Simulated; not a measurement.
# BH₃ (triplet): one geometry, many settings at distance B1–H3 = 0.934 Å

Aim: run BH₃ (triplet) at one geometry under a spread of methods and options, and see what each costs and gives.

Method: the settings change from run to run; program: unnamed code, Gaussian basis.

16 further runs of the same task are left out: 15 that didn't finish, 1 set aside as unsound or not needed.

### Step 1. What is computed

The geometry derives from a PBE0/def2-TZVP stationary point (not a proven minimum). One bond is set to the value named and the two fragments are kept rigid.

4 atoms, charge 0, spin multiplicity 3.

Atoms are counted from 1 here; the program's logs count them from 0.

Bond lengths: B1–H2 1.281 Å, B1–H3 0.934 Å, B1–H4 1.281 Å. Angles: H2–B1–H3 117.7°, H2–B1–H4 49.8°, H3–B1–H4 117.7°.

### Step 2. CASSCF(6,4)/cc-pVDZ

File in.yaml:

```yaml
crystal:
  periodic: [false, false, false]
  atoms:
    - {symbol: B, position_ang: [-0.103660, 0.000008, 0.103614]}
    - {symbol: H, position_ang: [0.322650, 0.539087, -0.977325]}
    - {symbol: H, position_ang: [0.466618, -0.000037, 0.843303]}
    - {symbol: H, position_ang: [0.322567, -0.539134, -0.977326]}
basis:
  gaussian: {orbitals: cc-pVDZ, fitting: {mean_field: def2-universal-jkfit}}
magnetization: {spin_polarized: false, initial_magnetization: 2}
hamiltonian: {pseudopotentials: {relativity: scalar}}
correlation: {active_space: {window: {electrons: 6, orbitals: 4}, states: [{multiplicity: 3, weights: [0.5, 0.5, 1]}], root: 0}}
accuracy: high
output: {forces: true}
```

Launch:

```bash
$ dft run in.yaml --threads 1 --pin off --events-out ev --progress --plain --max-ram 2393MiB
```

The log of the run:

```text
Functional definition: HF
  name "HF"
  cite "Fock, Z. Phys. 61, 126 (1930) doi:10.1007/BF01340294"
  parent pbe
  exchange = exact_x
  correlation = 0
129 factors; integrals over basis functions are off by at most 3.1e-1 eV
mean field evaluation 1: about -712.4589 eV, gradient 1.1e1 eV
mean field evaluation 2: about -713.2561 eV, gradient 2.7e0 eV
mean field evaluation 4: about -713.3230 eV, gradient 1.0e-1 eV
mean field -713.32313681 eV, -26.2141417701 hartree, gradient 2.8e-8 eV, S^2 2.000000; 0 other end points of the search recorded, 0 dependent functions left out
reference -713.32313681 eV, -26.2141417701 hartree; 5, 3 occupied and 24, 26 virtual orbitals, 129 factors
state -712.79597029 eV, -26.1947687578 hartree
state -706.26267996 eV, -25.9546747666 hartree
state -704.29373284 eV, -25.8823172945 hartree
the calculation of the forces begins
Total energy: -712.79597029 eV, -26.1947687578 hartree
Relativity: scalar
Atom 0 at    -0.103660     0.000008     0.103614 Å, force    -8.375074     0.000657    -9.385236 eV/Å
Atom 1 at     0.322650     0.539087    -0.977325 Å, force     0.212067     0.970155    -0.245950 eV/Å
Atom 2 at     0.466618    -0.000037     0.843303 Å, force     7.951090    -0.000625     9.877138 eV/Å
Atom 3 at     0.322567    -0.539134    -0.977326 Å, force     0.211917    -0.970187    -0.245952 eV/Å
Dipole moment:     0.179704    -0.000013    -0.308438 e Å
```

Wall time 0.09 s (1 thread of Arm Neoverse V2, shared host).

From the report: 16 determinants; active occupations (of the averaged states) 2.00, 1.50, 1.25, 1.25.

### Step 3. MP2 on ROHF/cc-pVDZ

File in.yaml:

```yaml
crystal:
  periodic: [false, false, false]
  atoms:
    - {symbol: B, position_ang: [-0.103660, 0.000008, 0.103614]}
    - {symbol: H, position_ang: [0.322650, 0.539087, -0.977325]}
    - {symbol: H, position_ang: [0.466618, -0.000037, 0.843303]}
    - {symbol: H, position_ang: [0.322567, -0.539134, -0.977326]}
basis:
  gaussian: {orbitals: cc-pVDZ}
magnetization: {spin_polarized: false, initial_magnetization: 2}
correlation: {method: mp2, electrons: outside_noble_gas}
output: {forces: true}
```

Launched as before.

The log of the run:

```text
Functional definition: HF
  name "HF"
  cite "Fock, Z. Phys. 61, 126 (1930) doi:10.1007/BF01340294"
  parent pbe
  exchange = exact_x
  correlation = 0
261 factors; integrals over basis functions are off by at most 1.2e-3 eV
mean field evaluation 1: about -712.2823 eV, gradient 1.1e1 eV
mean field evaluation 2: about -712.2828 eV, gradient 1.1e1 eV
mean field evaluation 4: about -713.1445 eV, gradient 5.8e-1 eV
mean field evaluation 8: about -713.1474 eV, gradient 1.0e-4 eV
mean field -713.14741663 eV, -26.2076841723 hartree, gradient 2.7e-6 eV, S^2 2.000000; 0 other end points of the search recorded, 0 dependent functions left out
mean field evaluation 16: about -713.2164 eV, gradient 2.5e-1 eV
1 core orbitals not correlated: weight in the atoms' cores, before any rotation towards them, 1.000 or more for the frozen orbitals, at most 0.000 for the correlated occupied ones
reference -713.14741663 eV, -26.2076841723 hartree; 4, 2 occupied and 24, 26 virtual orbitals, 261 factors
second order -2.30070243 eV of doubles, -0.04480483 eV of singles
the calculation of the forces begins
Total energy: -715.49292388 eV, -26.2938799742 hartree
Atom 0 at    -0.103660     0.000008     0.103614 Å, force    -8.195723     0.000644   -10.424775 eV/Å
Atom 1 at     0.322650     0.539087    -0.977325 Å, force     0.019554    -0.030493    -0.159910 eV/Å
Atom 2 at     0.466618    -0.000037     0.843303 Å, force     8.156611    -0.000642    10.744594 eV/Å
Atom 3 at     0.322567    -0.539134    -0.977326 Å, force     0.019558     0.030490    -0.159910 eV/Å
Dipole moment:     0.194660    -0.000015    -0.240689 e Å
```

It took 0.12 s on 1 thread of Arm Neoverse V2, shared host.

### Step 4. CASCI(2,8)/cc-pVDZ

in.yaml: that of step 3 with these lines changed.

```diff
@@ -8,5 +8,4 @@
 basis:
-  gaussian: {orbitals: cc-pVDZ}
+  gaussian: {orbitals: cc-pVDZ, fitting: {mean_field: def2-universal-jkfit}}
 magnetization: {spin_polarized: false, initial_magnetization: 2}
-correlation: {method: mp2, electrons: outside_noble_gas}
-output: {forces: true}
+correlation: {active_space: {window: {electrons: 2, orbitals: 8}, fixed_orbitals: true}}
```

Launched as before.

The log of the run:

```text
Functional definition: HF
  name "HF"
  cite "Fock, Z. Phys. 61, 126 (1930) doi:10.1007/BF01340294"
  parent pbe
  exchange = exact_x
  correlation = 0
129 factors; integrals over basis functions are off by at most 3.1e-1 eV
mean field evaluation 1: about -712.2825 eV, gradient 1.1e1 eV
mean field evaluation 2: about -713.0802 eV, gradient 2.7e0 eV
mean field evaluation 4: about -713.1471 eV, gradient 1.0e-1 eV
mean field -713.14725350 eV, -26.2076781777 hartree, gradient 9.8e-7 eV, S^2 2.000000; 0 other end points of the search recorded, 0 dependent functions left out
reference -713.14725350 eV, -26.2076781777 hartree; 5, 3 occupied and 24, 26 virtual orbitals, 129 factors
state -713.16865452 eV, -26.2084646505 hartree
Total energy: -713.16865452 eV, -26.2084646505 hartree
```

Run time: 0.06 s. Hardware: 1 thread of Arm Neoverse V2, shared host.

From the report: 30 determinants; active occupations 1.00, 1.00, 0.00, 0.00, 0.00, 0.00, 0.00, 0.00.

### Step 5. CASSCF(4,3)/6-31G*

in.yaml: that of step 4 with these lines changed.

```diff
@@ -8,4 +8,6 @@
 basis:
-  gaussian: {orbitals: cc-pVDZ, fitting: {mean_field: def2-universal-jkfit}}
+  gaussian: {orbitals: "6-31G*", fitting: {mean_field: def2-universal-jkfit}}
 magnetization: {spin_polarized: false, initial_magnetization: 2}
-correlation: {active_space: {window: {electrons: 2, orbitals: 8}, fixed_orbitals: true}}
+correlation: {active_space: {window: {electrons: 4, orbitals: 3}}}
+accuracy: high
+output: {forces: true}
```

Launched as before.

The log of the run:

```text
Functional definition: HF
  name "HF"
  cite "Fock, Z. Phys. 61, 126 (1930) doi:10.1007/BF01340294"
  parent pbe
  exchange = exact_x
  correlation = 0
129 factors; integrals over basis functions are off by at most 6.5e-2 eV
mean field evaluation 1: about -712.0991 eV, gradient 1.1e1 eV
mean field evaluation 2: about -712.8913 eV, gradient 2.6e0 eV
mean field evaluation 4: about -712.9453 eV, gradient 9.0e-2 eV
mean field -712.94533344 eV, -26.2002577523 hartree, gradient 1.9e-8 eV, S^2 2.000000; 0 other end points of the search recorded, 0 dependent functions left out
reference -712.94533344 eV, -26.2002577523 hartree; 5, 3 occupied and 16, 18 virtual orbitals, 129 factors
state -712.94533344 eV, -26.2002577523 hartree
the calculation of the forces begins
Total energy: -712.94533344 eV, -26.2002577523 hartree
Atom 0 at    -0.103660     0.000008     0.103614 Å, force    -7.819934     0.000615   -10.520039 eV/Å
Atom 1 at     0.322650     0.539087    -0.977325 Å, force    -0.049254    -0.072572     0.123958 eV/Å
Atom 2 at     0.466618    -0.000037     0.843303 Å, force     7.918430    -0.000623    10.272124 eV/Å
Atom 3 at     0.322567    -0.539134    -0.977326 Å, force    -0.049243     0.072579     0.123958 eV/Å
Dipole moment:     0.166001    -0.000013    -0.215740 e Å
```

It took 0.09 s on 1 thread of Arm Neoverse V2, shared host.

From the report: 9 determinants; active occupations 2.00, 1.00, 1.00. With so small a space the active step adds no correlation: the energy is the mean field's.

### Step 6. NEVPT4(SD)(6,6)/cc-pVDZ

File in.yaml:

```yaml
crystal:
  periodic: [false, false, false]
  atoms:
    - {symbol: B, position_ang: [-0.103660, 0.000008, 0.103614]}
    - {symbol: H, position_ang: [0.322650, 0.539087, -0.977325]}
    - {symbol: H, position_ang: [0.466618, -0.000037, 0.843303]}
    - {symbol: H, position_ang: [0.322567, -0.539134, -0.977326]}
basis:
  gaussian: {orbitals: cc-pVDZ}
magnetization: {spin_polarized: false, initial_magnetization: 2}
correlation: {method: fic_nevpt4_sd, electrons: outside_noble_gas, active_space: {window: {electrons: 6, orbitals: 6}}}
scf: {lower_state_search: full}
```

Same command.

The log of the run:

```text
Functional definition: HF
  name "HF"
  cite "Fock, Z. Phys. 61, 126 (1930) doi:10.1007/BF01340294"
  parent pbe
  exchange = exact_x
  correlation = 0
261 factors; integrals over basis functions are off by at most 1.2e-3 eV
mean field evaluation 1: about -712.2823 eV, gradient 1.1e1 eV
mean field evaluation 2: about -712.2828 eV, gradient 1.1e1 eV
mean field evaluation 4: about -713.1445 eV, gradient 5.8e-1 eV
mean field evaluation 8: about -713.1474 eV, gradient 1.0e-4 eV
mean field evaluation 16: about -710.7305 eV, gradient 2.2e1 eV
mean field evaluation 32: about -713.1473 eV, gradient 1.1e-1 eV
mean field -713.14741663 eV, -26.2076841723 hartree, gradient 2.7e-6 eV, S^2 2.000000; 4 other end points of the search recorded, 0 dependent functions left out
reference -713.14741663 eV, -26.2076841723 hartree; 5, 3 occupied and 24, 26 virtual orbitals, 261 factors
state -713.90144573 eV, -26.2353942309 hartree
state -713.90144573 eV, -26.2353942309 hartree; corrected -716.05860133 eV, -26.3146682367 hartree
Total energy: -716.05860133 eV, -26.3146682367 hartree
```

Run time: 0.54 s. Hardware: 1 thread of Arm Neoverse V2, shared host.

From the report: 192 determinants; active occupations 2.00, 1.97, 1.00, 1.00, 0.02, 0.01.

### Step 7. CCSDT(Q)/B/cc-pVDZ

File in.yaml:

```yaml
crystal:
  periodic: [false, false, false]
  atoms:
    - {symbol: B, position_ang: [-0.103660, 0.000008, 0.103614]}
    - {symbol: H, position_ang: [0.322650, 0.539087, -0.977325]}
    - {symbol: H, position_ang: [0.466618, -0.000037, 0.843303]}
    - {symbol: H, position_ang: [0.322567, -0.539134, -0.977326]}
basis:
  gaussian: {orbitals: cc-pVDZ}
magnetization: {spin_polarized: true, initial_magnetization: 2}
hamiltonian: {xc: {name: PBE}}
correlation: {method: ccsdt_q_b, electrons: outside_noble_gas, diis_vectors: 2}
```

Same command.

The log of the run:

```text
Functional definition: PBE
  name "PBE"
  cite "Perdew, Burke & Ernzerhof, Phys. Rev. Lett. 77, 3865 (1996) doi:10.1103/PhysRevLett.77.3865"
  parent pbe
  parameter kappa = 0.804
  parameter beta = 0.06672455060314922
  exchange = pbe_x(kappa = kappa, mu = beta*pi^2/3)
  correlation = pbe_c(beta = beta)
526 factors; integrals over basis functions are off by at most 1.9e-7 eV
mean field evaluation 1: about -715.4417 eV, gradient 1.5e1 eV
mean field evaluation 2: about -715.4382 eV, gradient 1.5e1 eV
mean field evaluation 4: about -717.3484 eV, gradient 1.2e0 eV
mean field evaluation 8: about -717.3605 eV, gradient 4.5e-3 eV
mean field -717.36049689 eV, -26.3625120163 hartree, gradient 3.1e-6 eV, S^2 2.002283; 0 other end points of the search recorded, 0 dependent functions left out
1 core orbitals not correlated: weight in the atoms' cores, before any rotation towards them, 1.000 or more for the frozen orbitals, at most 0.000 for the correlated occupied ones
reference -713.09498679 eV, -26.2057574115 hartree; 4, 2 occupied and 24, 26 virtual orbitals, 526 factors
second order -2.33484643 eV of doubles, -0.06968827 eV of singles
cycle   1  -2.81550686 eV  change   -4.1e-1 eV  update   4.2e-2
cycle   2  -2.99523857 eV  change   -1.8e-1 eV  update   1.6e-2
cycle   3  -3.00017501 eV  change   -4.9e-3 eV  update   3.9e-3
cycle   4  -3.00388867 eV  change   -3.7e-3 eV  update   1.6e-3
cycle   5  -3.00330930 eV  change    5.8e-4 eV  update   5.3e-4
cycle   6  -3.00286941 eV  change    4.4e-4 eV  update   2.3e-4
cycle   7  -3.00259106 eV  change    2.8e-4 eV  update   9.7e-5
cycle   8  -3.00254123 eV  change    5.0e-5 eV  update   3.8e-5
cycle   9  -3.00250922 eV  change    3.2e-5 eV  update   1.9e-5
cycle  10  -3.00250164 eV  change    7.6e-6 eV  update   8.4e-6
cycle  11  -3.00250107 eV  change    5.7e-7 eV  update   3.9e-6
cycle  12  -3.00250157 eV  change   -5.0e-7 eV  update   2.1e-6
cycle  13  -3.00250164 eV  change   -7.5e-8 eV  update   8.8e-7
cycle  14  -3.00250178 eV  change   -1.4e-7 eV  update   4.6e-7
perturbative correction -0.00117935 eV, -0.0000433401 hartree
Total energy: -716.09866792 eV, -26.3161406571 hartree
```

It took 2.4 s on 1 thread of Arm Neoverse V2, shared host.

From the report: ⟨S²⟩ of the determinant 2.002 (pure triplet: 2.00); correlation -3.0037 eV; T1 0.013; largest double amplitude 0.03. The orbitals are Kohn-Sham ones, so correlation energy and T1 don't compare with those on Hartree-Fock orbitals.

[end of part 1 of 2]
